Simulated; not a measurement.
Species: CH3S, charge 0, doublet. CH3S (SMILES C[S], doublet).
B3LYP-D3(BJ)/def2-TZVP minimum from the program:
```xyz
5

C     -0.0139     1.1056     0.0124
S      0.0013    -0.6916    -0.0079
H      1.0336     1.4242     0.0401
H     -0.5062     1.4939     0.9033
H     -0.4650     1.5146    -0.8909
```
Charge 0, spin multiplicity 2.

Total energies in hartree. UHF or UKS for unpaired electrons; spin-orbit terms are left out. Correlated methods leave the cores frozen. No relativity. Where a partner has so few electrons that a lower coupled-cluster level is exact, that level stands in.

| species | HF/cc-pV(T+d)Z | CCSD(T)/cc-pV(T+d)Z | HF/cc-pV(Q+d)Z | CCSD(T)/cc-pV(Q+d)Z | CCSD(T)/cc-pV(D+d)Z | CCSDT(Q)/cc-pV(D+d)Z |
|---|---|---|---|---|---|---|
| 1: CH3S (SMILES C[S], doublet) | -437.15352 | -437.52789 | -437.15975 | -437.55673 | -437.42442 | -437.42565 |
| 2: C (triplet) | -37.69157 | -37.78076 | -37.69331 | -37.78654 | -37.76038 | -37.76071 |
| 3: S (triplet) | -397.50938 | -397.65444 | -397.51264 | -397.66785 | -397.60412 | -397.60456 |
| 4: H (doublet) | -0.49981 | -0.49981 | -0.49995 | -0.49995 | -0.49928 | -0.49928 |

Q: Work out the enthalpy of formation at 298 K (by atomisation, with harmonic B3LYP-D3(BJ) thermal terms and the atoms' measured values of the G2/97 table; no spin-orbit terms) in kcal/mol: take Hartree-Fock from cc-pV(Q+d)Z, extrapolate the CCSD(T) correlation energy as X^-3 (X = 3, 4), and add CCSDT(Q) - CCSD(T) in cc-pV(D+d)Z. The further terms named in the bracket sum to +0.65498 hartree. 1 hartree = 627.51 kcal/mol.

A: 
Species 1: correlation (64·(-0.39698) - 27·(-0.37437))/37 = -0.41348; step -0.00123; E1 = -437.15975 + (-0.41348) + (-0.00123) = -437.57446
Species 2: correlation (64·(-0.09323) - 27·(-0.08919))/37 = -0.09618; step -0.00033; E2 = -37.69331 + (-0.09618) + (-0.00033) = -37.78982
Species 3: correlation (64·(-0.15521) - 27·(-0.14506))/37 = -0.16262; step -0.00044; E3 = -397.51264 + (-0.16262) + (-0.00044) = -397.67570
Species 4: correlation (64·(0.00000) - 27·(0.00000))/37 = 0.00000; step +0.00000; E4 = -0.49995 + (0.00000) + (+0.00000) = -0.49995
+1·E1 -1·E2 -1·E3 -3·E4 +0.65498 = 0.04589 hartree = 28.8 kcal/mol. Measured: 29.8 kcal/mol, 124.7 kJ/mol (G2/97 table in ASE (Curtiss et al.)); atomic spin-orbit terms, which the calculations lack, would raise the computed values. The composite differs from it by -1.0 kcal/mol; core, relativistic and spin-orbit terms are not in it.
